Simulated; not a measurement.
Data sheet: Ge (DFT)

Ge:
```yaml
crystal:
  lattice:
    - [0.00000, 2.83774, 2.83774]
    - [2.83774, 0.00000, 2.83774]
    - [2.83774, 2.83774, 0.00000]
  atoms:
    - { symbol: Ge, position: [0.00000, 0.00000, 0.00000] }
    - { symbol: Ge, position: [0.25000, 0.25000, 0.25000] }
```

Space group Fd-3m (No. 227), diamond; conventional cell a = b = c = 5.675 Å, α = β = γ = 90.00°.

Method: PBEsol (plane waves, PAW). Structure relaxed to zero pressure with the same functional. Other levels are named where they apply.

Cell and energy:

* **Volume per atom**: 22.85 Å³
* **Density**: 5.28 g/cm³

Electronic structure:

- Electronic character: no gap, with almost no states at the Fermi level (zero-gap or semimetallic)
- Density of states at the Fermi level: 0.00 states/eV per atom (mean over ±0.08 eV)
- HSE06 gap on the PBEsol cell: 0.77 eV (a hybrid on a coarse mesh can open a false gap in a semimetal)
- Gap with spin–orbit coupling: none (metallic)

Mechanics:

- Bulk modulus (Birch–Murnaghan fit) = 67.1 GPa
- Pressure derivative B′ = 4.9
- Elastic constants (relaxed ions, GPa) = C11 = 114, C12 = 43.8, C44 = 58.0
- Mechanical stability = stable (all eigenvalues of C positive)
- Hill bulk and shear moduli = 67.2 and 47.4 GPa
- Young's modulus = 115 GPa
- Poisson's ratio = 0.21
- Debye temperature from the elastic constants = 348 K

Phonons:

Highest zone-centre frequency: 282 cm^-1
Zone-centre stability: no imaginary mode at Γ

Measured values beside these (the calculation is for a static lattice, so differences also hold thermal and zero-point effects unless the basis says static lattice):

| quantity | measured | PBEsol | basis and source |
|---|---|---|---|
| gap (eV) | 0.79 | 0.00 (0.00 with spin–orbit coupling) | static lattice; measured zero-point renormalisation of 52 meV added back; as given in Anna Miglio, Véronique Brousseau-Couture, Emile Godbout et al., npj Computational Materials (2020), arXiv:2011.12765 |
| a (Å) | 5.644 | 5.675 | static lattice; 0 K; static lattice: zero-point anharmonic expansion removed; as given in Daniel Mejia-Rodriguez, S. B. Trickey, Physical review. B. (2018), arXiv:1807.09216 |
| B₀ (GPa) | 77.3 | 67.1 | static lattice; 0 K; low-temperature value with the zero-point effect removed; as given in arXiv:2110.11888 |
| K_Hill (GPa) | 75.8 | 67.2 | temperature not stated; as given in Cormac Toher, Corey Oses, Jose J. Plata et al., Physical Review Materials (2017), arXiv:1611.05714 |
| G_Hill (GPa) | 55.3 | 47.4 | temperature not stated; as given in Cormac Toher, Corey Oses, Jose J. Plata et al., Physical Review Materials (2017), arXiv:1611.05714 |
| C11 (GPa) | 131 | 114 | 0 K or low temperature; as given in arXiv:2110.11888 |
| C12 (GPa) | 49.0 | 43.8 | 0 K or low temperature; as given in arXiv:2110.11888 |
| C44 (GPa) | 68.0 | 58.0 | 0 K or low temperature; as given in arXiv:2110.11888 |

The cell was relaxed with PBEsol under the symmetry of its start. As this level gives no gap, shear constants depend on the k-mesh and smearing (Fermi–Dirac, 0.1 eV here). As this level gives no gap, phonon frequencies hold no LO–TO term and depend on the k-mesh and smearing (Fermi–Dirac, 0.1 eV here). Spin–orbit coupling is left out wherever it is not named.

Potentials: the earlier of the program's two PAW sets. The files were generated under PBE; for other functionals the program regenerates the frozen cores, and for LDA and PBEsol the local potential too.
